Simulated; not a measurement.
Q: Cu3Au (Cu3Au type, space group No. 221) is relaxed with PBE (plane waves, PAW). What lattice parameters of the conventional cell result?

A: a = 3.780 Å.

Measured, for comparison: a (Å) 3.750 [temperature not stated; as given in Niraj K. Nepal, Santosh Adhikari, Jefferson E. Bates et al., Physical review. B. (2019), arXiv:1905.09348] against 3.780. The calculation is for a static lattice.

Space group Pm-3m (Cu3Au type). The PBE relaxation kept the symmetry of its start. No spin polarisation was allowed. Scalar-relativistic: spin–orbit coupling is off unless named, which matters more the heavier the elements.

Potentials: the earlier of the program's two PAW sets.
